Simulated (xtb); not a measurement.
# C4H6 (1-butyne): GFN2-xTB

What is the energy change on altering one bond length of C4H6 (1-butyne) at GFN2-xTB? 

The results are computed with xtb 6.7.1.

7 further runs of the same task are left out: 7 set aside as unsound or not needed.

**The experiment to reproduce.**

NIST CCCBDB quotes, for the gas: dipole moment 0.78 D; mean polarisability 50.01 bohr³.

The results are compared with them further down.

### Step 1. The molecule

The species is C4H6 (10 atoms), meant as a singlet with charge 0. As SMILES, `C#CCC`. Geometry: relaxed at PBE0-D4/def2-TZVP.

Bond lengths: C1–C2 1.201 Å, C2–C3 1.453 Å, C3–C4 1.526 Å, C1–H5 1.064 Å, C3–H6 1.095 Å, C3–H7 1.095 Å, C4–H8 1.092 Å, C4–H9 1.091 Å, C4–H10 1.091 Å. Some angles: C1–C2–C3 178.8°, C2–C3–C4 112.8°, C2–C1–H5 179.7°, C2–C3–H6 108.8°, C2–C3–H7 108.8°, C4–C3–H6 110.0°, C4–C3–H7 110.0°, C3–C4–H8 110.4°, C3–C4–H9 110.8°, C3–C4–H10 110.8°.

### Step 2. Energy and gradient at GFN2-xTB

.CHRG reads:

```
0
```

.UHF reads:

```
0
```

struc.xyz reads:

```xyz
10
start
C     -0.710750     1.680210    -1.381330
C     -0.058400     0.889370    -0.756470
C      0.705410    -0.079680     0.011620
C     -0.176980    -0.989860     0.861700
H     -1.283760     2.383410    -1.937480
H      1.308110    -0.680710    -0.677310
H      1.415170     0.455960     0.650710
H      0.435830    -1.700320     1.420050
H     -0.763300    -0.406590     1.573470
H     -0.871330    -1.551790     0.235040
```

Launch:

```console
$ xtb struc.xyz --grad > xtb.out 2> xtb.err
```

The program printed:

```text
* xtb version 6.7.1
   ID    Z sym.   atoms
    1    6 C      1-4
    2    1 H      5-10

           -------------------------------------------------
          |                Calculation Setup                |
           -------------------------------------------------

          program call               : xtb struc.xyz --grad
          coordinate file            : struc.xyz
          omp threads                :                     1

           -------------------------------------------------
          |                 G F N 2 - x T B                 |
           -------------------------------------------------

      * Hamiltonian:
        H0-scaling (s, p, d)           1.850000    2.230000    2.230000
        zeta-weighting                 0.500000
      * Dispersion:
        s8                             2.700000
        a1                             0.520000
        a2                             5.000000
        s9                             5.000000
      * Repulsion:
        kExp                           1.500000    1.000000
        rExp                           1.000000
      * Coulomb:
        alpha                          2.000000
        third order                    shell-resolved
        anisotropic                    true
        a3                             3.000000
        a5                             4.000000
        cn-shift                       1.200000
        cn-exp                         4.000000
        max-rad                        5.000000

          ...................................................
          :                      SETUP                      :
          :.................................................:
          :  # basis functions                  22          :
          :  # atomic orbitals                  22          :
          :  # shells                           14          :
          :  # electrons                        22          :
          :  max. iterations                   250          :
          :  Hamiltonian                  GFN2-xTB          :
          :  restarted?                      false          :
          :  GBSA solvation                  false          :
          :  PC potential                    false          :
          :  electronic temp.          300.0000000     K    :
          :  accuracy                    1.0000000          :
          :  -> integral cutoff          0.2500000E+02      :
          :  -> integral neglect         0.1000000E-07      :
          :  -> SCF convergence          0.1000000E-05 Eh   :
          :  -> wf. convergence          0.1000000E-03 e    :
          :  Broyden damping             0.4000000          :
          :  net charge                          0          :
          :  unpaired electrons                  0          :
          ...................................................

 iter      E             dE          RMSdq      gap      omega  full diag
   1    -11.7789804 -0.117790E+02  0.505E+00    7.00       0.0  T
   2    -11.7891039 -0.101234E-01  0.304E+00    6.92       1.0  T
   3    -11.7482880  0.408159E-01  0.224E+00    6.95       1.0  T
   4    -11.7951034 -0.468154E-01  0.385E-01    6.82       1.0  T
   5    -11.7958585 -0.755114E-03  0.763E-02    6.83       1.0  T
   6    -11.7958672 -0.872231E-05  0.318E-02    6.84       1.0  T
   7    -11.7958678 -0.577154E-06  0.983E-03    6.84       3.2  T
   8    -11.7958680 -0.225530E-06  0.124E-03    6.84      25.4  T
   9    -11.7958680 -0.190647E-09  0.557E-04    6.84      56.8  T
  10    -11.7958680 -0.450033E-09  0.100E-04    6.84     315.8  T

   *** convergence criteria satisfied after 10 iterations ***

         #    Occupation            Energy/Eh            Energy/eV
      -------------------------------------------------------------
         1        2.0000           -0.6197590             -16.8645
       ...           ...                  ...                  ...
         5        2.0000           -0.5069104             -13.7937
         6        2.0000           -0.4894118             -13.3176
         7        2.0000           -0.4735009             -12.8846
         8        2.0000           -0.4488304             -12.2133
         9        2.0000           -0.4457007             -12.1281
        10        2.0000           -0.4014067             -10.9228
        11        2.0000           -0.3973189             -10.8116 (HOMO)
        12                         -0.1460913              -3.9753 (LUMO)
        13                         -0.1414357              -3.8487
        14                          0.0567378               1.5439
        15                          0.1373927               3.7386
        16                          0.1604786               4.3668
       ...                                ...                  ...
        22                          1.4093664              38.3508
      -------------------------------------------------------------
                  HL-Gap            0.2512276 Eh            6.8363 eV
             Fermi-level           -0.2717051 Eh           -7.3935 eV

 SCC (total)                   0 d,  0 h,  0 min,  0.006 sec
 SCC setup                      ...        0 min,  0.000 sec (  1.858%)
 Dispersion                     ...        0 min,  0.000 sec (  1.162%)
 classical contributions        ...        0 min,  0.000 sec (  0.454%)
 integral evaluation            ...        0 min,  0.001 sec ( 12.046%)
 iterations                     ...        0 min,  0.003 sec ( 48.710%)
 molecular gradient             ...        0 min,  0.002 sec ( 31.594%)
 printout                       ...        0 min,  0.000 sec (  3.738%)

         :::::::::::::::::::::::::::::::::::::::::::::::::::::
         ::                     SUMMARY                     ::
         :::::::::::::::::::::::::::::::::::::::::::::::::::::
         :: total energy             -11.545830244900 Eh    ::
         :: gradient norm              0.014792752243 Eh/a0 ::
         :: HOMO-LUMO gap              6.836251341183 eV    ::
         ::.................................................::
         :: SCC energy               -11.795866483462 Eh    ::
         :: -> isotropic ES            0.002983652445 Eh    ::
         :: -> anisotropic ES          0.001761021238 Eh    ::
         :: -> anisotropic XC          0.013136589770 Eh    ::
         :: -> dispersion             -0.004135909330 Eh    ::
         :: repulsion energy           0.250036238562 Eh    ::
         :: add. restraining           0.000000000000 Eh    ::
         :: total charge              -0.000000000000 e     ::
         :::::::::::::::::::::::::::::::::::::::::::::::::::::

           -------------------------------------------------
          |                Property Printout                |
           -------------------------------------------------

    * Orbital Energies and Occupations

         #    Occupation            Energy/Eh            Energy/eV
      -------------------------------------------------------------
         1        2.0000           -0.6197590             -16.8645
         2        2.0000           -0.5977080             -16.2645
         3        2.0000           -0.5732015             -15.5976
         4        2.0000           -0.5215128             -14.1911
         5        2.0000           -0.5069104             -13.7937
         6        2.0000           -0.4894118             -13.3176
         7        2.0000           -0.4735009             -12.8846
         8        2.0000           -0.4488304             -12.2133
         9        2.0000           -0.4457007             -12.1281
        10        2.0000           -0.4014067             -10.9228
        11        2.0000           -0.3973189             -10.8116 (HOMO)
        12                         -0.1460913              -3.9753 (LUMO)
        13                         -0.1414357              -3.8487
        14                          0.0567378               1.5439
        15                          0.1373927               3.7386
        16                          0.1604786               4.3668
        17                          0.1676576               4.5622
        18                          0.1905939               5.1863
        19                          0.2384708               6.4891
        20                          0.2769866               7.5372
        21                          0.3319562               9.0330
        22                          1.4093664              38.3508
      -------------------------------------------------------------
                  HL-Gap            0.2512276 Eh            6.8363 eV
             Fermi-level           -0.2717051 Eh           -7.3935 eV

     #   Z          covCN         q      C6AA      α(0)
     1   6 C        1.908    -0.115    34.300     9.458
     2   6 C        1.965    -0.027    31.787     9.105
     3   6 C        3.802    -0.032    21.150     6.547
     4   6 C        3.753    -0.094    22.352     6.742
     5   1 H        0.927     0.068     2.104     2.268
     6   1 H        0.924     0.047     2.362     2.404
     7   1 H        0.924     0.047     2.363     2.404
     8   1 H        0.924     0.033     2.547     2.496
     9   1 H        0.924     0.037     2.493     2.469
    10   1 H        0.924     0.037     2.493     2.469

 Mol. C6AA /au·bohr⁶  :        903.496047
 Mol. C8AA /au·bohr⁸  :      20743.955851
 Mol. α(0) /au        :         46.361815

Wiberg/Mayer (AO) data.
largest (>0.10) Wiberg bond orders for each atom

 ---------------------------------------------------------------------------
     #   Z sym  total        # sym  WBO       # sym  WBO       # sym  WBO
 ---------------------------------------------------------------------------
     1   6 C    3.974 --     2 C    2.898     5 H    0.971
     2   6 C    3.978 --     1 C    2.898     3 C    1.051
     3   6 C    3.998 --     2 C    1.051     4 C    1.001     7 H    0.957
                             6 H    0.957
     4   6 C    3.996 --     3 C    1.001     9 H    0.988    10 H    0.988
                             8 H    0.987
     5   1 H    0.995 --     1 C    0.971
     6   1 H    0.998 --     3 C    0.957
     7   1 H    0.998 --     3 C    0.957
     8   1 H    0.999 --     4 C    0.987
     9   1 H    0.999 --     4 C    0.988
    10   1 H    0.999 --     4 C    0.988
 ---------------------------------------------------------------------------

Topologies differ in total number of bonds
Writing topology from bond orders to xtbtopo.mol

molecular dipole:
                 x           y           z       tot (Debye)
 q only:        0.133      -0.182       0.145
   full:        0.139      -0.186       0.148       0.699
molecular quadrupole (traceless):
                xx          xy          yy          xz          yz          zz
 q only:        0.365      -0.321      -0.132       0.217      -0.170      -0.233
  q+dip:        0.189      -2.578       0.360       2.051      -1.613      -0.549
   full:        0.315      -1.273       0.052       0.993      -0.708      -0.367

           -------------------------------------------------
          | TOTAL ENERGY              -11.545830244900 Eh   |
          | GRADIENT NORM               0.014792752243 Eh/α |
          | HOMO-LUMO GAP               6.836251341183 eV   |
           -------------------------------------------------

------------------------------------------------------------------------
------------------------------------------------------------------------
 total:
 * wall-time:     0 d,  0 h,  0 min,  0.021 sec
 *  cpu-time:     0 d,  0 h,  0 min,  0.021 sec
 * ratio c/w:     1.000 speedup
 SCF:
 * wall-time:     0 d,  0 h,  0 min,  0.006 sec
 *  cpu-time:     0 d,  0 h,  0 min,  0.006 sec
 * ratio c/w:     1.000 speedup
```

Standard error:

```text
normal termination of xtb
```

Run time: 0.06 s. Hardware: 1 thread of AMD EPYC 7R43 (Zen 3), shared host.

(Continued in part 2 of 2.)
